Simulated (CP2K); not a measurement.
**revPBE-D3(BJ)/TZV2P-MOLOPT-PBE-GTH (core potential) run of NF3 (nitrogen trifluoride)**

Aim: the vertical ionisation energy of NF3 (nitrogen trifluoride) at revPBE-D3(BJ)/TZV2P-MOLOPT-PBE-GTH (core potential), from 2 runs. 

The results are computed with CP2K 2026.2.

**The experiment to reproduce.**

NIST CCCBDB quotes, for the gas: dipole moment 0.23 D.

The results are compared with them further down.

## (1) The system as given

The species is NF3 (4 atoms), meant as a singlet with charge 0. As SMILES, `FN(F)F`. The shape is that of a PBE0-D4/def2-TZVP optimisation.

Bond lengths: F1–N2 1.360 Å, N2–F3 1.360 Å, N2–F4 1.360 Å. Angles: F1–N2–F3 102.1°, F1–N2–F4 102.1°, F3–N2–F4 102.1°.

## (2) A single-point energy at revPBE-D3(BJ)/TZV2P-MOLOPT-PBE-GTH (core potential)

gas.inp

```
&GLOBAL
 PROJECT gas
 RUN_TYPE ENERGY
 PRINT_LEVEL MEDIUM
&END
&FORCE_EVAL
 METHOD QS
 &DFT
  BASIS_SET_FILE_NAME BASIS_MOLOPT_UZH
  POTENTIAL_FILE_NAME POTENTIAL_UZH
  &QS
   METHOD GPW
   EPS_DEFAULT 1.0E-10
  &END
  &MGRID
   CUTOFF 400
   REL_CUTOFF 50
   NGRIDS 4
  &END
  &POISSON
   PERIODIC NONE
   POISSON_SOLVER MULTIPOLE
  &END
  &SCF
   SCF_GUESS ATOMIC
   EPS_SCF 1.0E-06
   MAX_SCF 50
   &OT
    MINIMIZER DIIS
    PRECONDITIONER FULL_SINGLE_INVERSE
   &END
   &OUTER_SCF
    EPS_SCF 1.0E-06
    MAX_SCF 8
   &END
  &END
  &XC
   &XC_FUNCTIONAL
    &PBE
     PARAMETRIZATION REVPBE
    &END
   &END
   &VDW_POTENTIAL
    POTENTIAL_TYPE PAIR_POTENTIAL
    &PAIR_POTENTIAL
     TYPE DFTD3(BJ)
     PARAMETER_FILE_NAME dftd3.dat
     REFERENCE_FUNCTIONAL revPBE
     R_CUTOFF 15
    &END
   &END
  &END
  &PRINT
   &MOMENTS
    PERIODIC F
    REFERENCE COM
    MAX_MOMENT 1
   &END
   &MO_CUBES
    NLUMO 1
    NHOMO -1
    WRITE_CUBE F
   &END
   &HIRSHFELD OFF
   &END
  &END
 &END
 &SUBSYS
  &CELL
   ABC 8.3 9.1 8.6
   PERIODIC NONE
  &END
  &COORD
   UNIT bohr
   F      1.1603107     0.0006425     2.0162055
   N      0.6678670    -0.1401232    -0.5031396
   F     -1.2023949    -1.9019904    -0.5900481
   F     -0.6257828     2.0414900    -0.9230178
  &END
  &TOPOLOGY
   &CENTER_COORDINATES
   &END
  &END
  &KIND F
   BASIS_SET TZV2P-MOLOPT-PBE-GTH-q7
   POTENTIAL GTH-PBE-q7
  &END
  &KIND N
   BASIS_SET TZV2P-MOLOPT-PBE-GTH-q5
   POTENTIAL GTH-PBE-q5
  &END
 &END
&END
```

The run is started by

```bash
$ OMP_NUM_THREADS=1 cp2k.psmp -i gas.inp > gas.out 2>&1
```

The program printed, cut to the lines that bear on the results:

```text
CP2K| version string:                                       CP2K version 2026.2
[...]
 GLOBAL| Method name                                                        CP2K
[...]
 GLOBAL| Run type                                                         ENERGY
[...]
 DFT| Spin restricted Kohn-Sham (RKS) calculation                            RKS
 DFT| Multiplicity                                                             1
[...]
 DFT| Charge                                                                   0
[...]
 FUNCTIONAL| PBE:
[...]
 QS| Method:                                                                 GPW
[...]
 QS| Density cutoff [a.u.]:                                                200.0
[...]
 QS| Relative density cutoff [a.u.]:                                        25.0
[...]
                             - Atoms:                                          4
[...]
                             - Spherical basis functions:                    116
[...]
 Number of electrons:                                                         26
[...]
     1 OT DIIS     0.80E-01    0.6     0.13443776       -80.1948085967 -8.02E+01
[...]
     3 OT DIIS     0.80E-01    0.6     0.00000041       -82.5802137829 -2.69E-10
  *** SCF run converged in     3 steps ***
[...]
  Overlap energy of the core charge distribution:               0.00000000002080
  Self energy of the core charge distribution:               -217.90734901164225
  Core Hamiltonian energy:                                     61.31161602406717
  Hartree energy:                                              90.46149533402995
  Exchange-correlation energy:                                -16.44275772347981
  Dispersion energy:                                           -0.00321840593912
  Total energy:                                               -82.58021378294325
[...]
                     Mulliken Population Analysis
 #  Atom  Element  Kind  Atomic population                           Net charge
       1     F        1          7.190433                             -0.190433
       2     N        2          4.428669                              0.571331
       3     F        1          7.190806                             -0.190806
       4     F        1          7.190091                             -0.190091
 # Total charge                             26.000000                 -0.000000
[...]
  Dipole moment [Debye]
    X=  0.6207492E-01 Y= -0.1418960E-01 Z= -0.4584129E-01  Total=      0.0784606
[...]
 HOMO - LUMO gap [eV] :    7.478416
 ENERGY| Total FORCE_EVAL ( QS ) energy [hartree]            -82.580213782943247
[...]
```

Run time: 35 s. Hardware: 1 thread of Arm Neoverse V2, shared host; peak memory 0.59 GiB.

## (3) The doublet cation, same level

molecule.xyz

```xyz
4

F      0.614010     0.000340     1.066930
N      0.353420    -0.074150    -0.266250
F     -0.636280    -1.006490    -0.312240
F     -0.331150     1.080310    -0.488440
```

molecule.inp

```
&GLOBAL
  PROJECT molecule
  RUN_TYPE ENERGY
  PRINT_LEVEL MEDIUM
&END GLOBAL

&FORCE_EVAL
  METHOD QS
  &DFT
    BASIS_SET_FILE_NAME BASIS_MOLOPT_UZH
    POTENTIAL_FILE_NAME POTENTIAL_UZH
    CHARGE 1
    MULTIPLICITY 2
    LSD T
    &QS
      METHOD GPW
      EPS_DEFAULT 1.0E-10
    &END QS
    &MGRID
      CUTOFF 400
      REL_CUTOFF 50
      NGRIDS 4
    &END MGRID
    &POISSON
      PERIODIC NONE
      POISSON_SOLVER MULTIPOLE
    &END POISSON
    &SCF
      SCF_GUESS ATOMIC
      EPS_SCF 1.0E-06
      MAX_SCF 40
      &OT
        MINIMIZER DIIS
        PRECONDITIONER FULL_ALL
      &END OT
      &OUTER_SCF
        EPS_SCF 1.0E-06
        MAX_SCF 8
      &END OUTER_SCF
    &END SCF
    &XC
      &XC_FUNCTIONAL
        &PBE
          PARAMETRIZATION REVPBE
        &END PBE
      &END XC_FUNCTIONAL
      &VDW_POTENTIAL
        POTENTIAL_TYPE PAIR_POTENTIAL
        &PAIR_POTENTIAL
          TYPE DFTD3(BJ)
          PARAMETER_FILE_NAME dftd3.dat
          REFERENCE_FUNCTIONAL revPBE
          R_CUTOFF 15
        &END PAIR_POTENTIAL
      &END VDW_POTENTIAL
    &END XC
    &PRINT
      &MOMENTS
        PERIODIC F
        REFERENCE COM
        MAX_MOMENT 1
      &END MOMENTS
      &MO_CUBES
        NLUMO 1
        NHOMO -1
        WRITE_CUBE F
      &END MO_CUBES
      &HIRSHFELD OFF
      &END HIRSHFELD
    &END PRINT
  &END DFT
  &SUBSYS
    &CELL
      ABC 8.3 9.1 8.6
      PERIODIC NONE
    &END CELL
    &TOPOLOGY
      COORD_FILE_NAME molecule.xyz
      COORD_FILE_FORMAT XYZ
      &CENTER_COORDINATES
      &END CENTER_COORDINATES
    &END TOPOLOGY
    &KIND F
      BASIS_SET TZV2P-MOLOPT-PBE-GTH-q7
      POTENTIAL GTH-PBE-q7
    &END KIND
    &KIND N
      BASIS_SET TZV2P-MOLOPT-PBE-GTH-q5
      POTENTIAL GTH-PBE-q5
    &END KIND
  &END SUBSYS
&END FORCE_EVAL
```

The run is started by

```bash
$ OMP_NUM_THREADS=1 cp2k.psmp molecule.inp > molecule.out
```

The program printed, cut to the lines that bear on the results:

```text
CP2K| version string:                                       CP2K version 2026.2
[...]
 GLOBAL| Method name                                                        CP2K
[...]
 GLOBAL| Run type                                                         ENERGY
[...]
 DFT| Spin unrestricted (spin-polarized) Kohn-Sham calculation               UKS
 DFT| Multiplicity                                                             2
[...]
 DFT| Charge                                                                   1
[...]
 FUNCTIONAL| PBE:
[...]
 QS| Method:                                                                 GPW
[...]
 QS| Density cutoff [a.u.]:                                                200.0
[...]
 QS| Relative density cutoff [a.u.]:                                        25.0
[...]
                             - Atoms:                                          4
[...]
                             - Spherical basis functions:                    116
[...]
 Number of electrons:                                                         13
[...]
     1 OT DIIS     0.15E+00    1.0     0.08492743       -79.3549584512 -7.94E+01
[...]
    11 OT DIIS     0.15E+00    1.1     0.00000069       -82.1112247444 -1.84E-09
  *** SCF run converged in    11 steps ***
[...]
  Overlap energy of the core charge distribution:               0.00000000002080
  Self energy of the core charge distribution:               -217.90734901164225
  Core Hamiltonian energy:                                     60.44315308978087
  Hartree energy:                                              91.33598364641169
  Exchange-correlation energy:                                -15.97979406303252
  Dispersion energy:                                           -0.00321840592518
  Total energy:                                               -82.11122474438658
[...]
  Dipole moment [Debye]
    X=  0.6435105E+00 Y= -0.1357137E+00 Z= -0.4799514E+00  Total=      0.8141728
[...]
 WARNING : did not converge in ot_eigensolver
 number of iterations          299  exceeded maximum
 current gradient / target gradient   5.6688143316634089E-004  /    1.0000000000000001E-005
[...]
 WARNING : did not converge in ot_eigensolver
 number of iterations          299  exceeded maximum
 current gradient / target gradient   1.5624083789016549E-004  /    1.0000000000000001E-005
[...]
 HOMO - LUMO gap [eV] :    1.796681
 ENERGY| Total FORCE_EVAL ( QS ) energy [hartree]            -82.111224744386575
[...]
```

Run time: 57 s. Hardware: 1 thread of Arm Neoverse V2, shared host; peak memory 0.74 GiB.

## (4) Results

Level: revPBE-D3(BJ)/TZV2P-MOLOPT-PBE-GTH (core potential).

| quantity | value |
| --- | --- |
| singlet NF3: total energy | -82.58021 Eh |
| singlet NF3: dipole moment | 0.08 D |
| singlet NF3: HOMO energy | -8.26 eV |
| singlet NF3: LUMO energy | -0.78 eV |
| singlet NF3: HOMO–LUMO gap | 7.48 eV |
| singlet NF3: dispersion energy | -8.45 kJ/mol |
| doublet cation: total energy | -82.11122 Eh |
| doublet cation: HOMO energy (highest over α and β) | -18.88 eV |
| doublet cation: LUMO energy (lowest over α and β) | -17.23 eV |
| doublet cation: dispersion energy | -8.45 kJ/mol |
| doublet cation: ⟨S²⟩ | 0.754 |
| vertical ionisation energy (to the doublet cation) | 12.762 eV |

The vertical ionisation energy comes to 12.76 eV (1231 kJ/mol). −ε(HOMO) before ionisation, 8.26 eV, is 4.50 eV below this ionisation energy. At revPBE-D3(BJ)/TZV2P-MOLOPT-PBE-GTH: Experiment gives 0.23 D for the dipole moment (NIST CCCBDB), so the computed value is 0.15 D (66 %) too low.
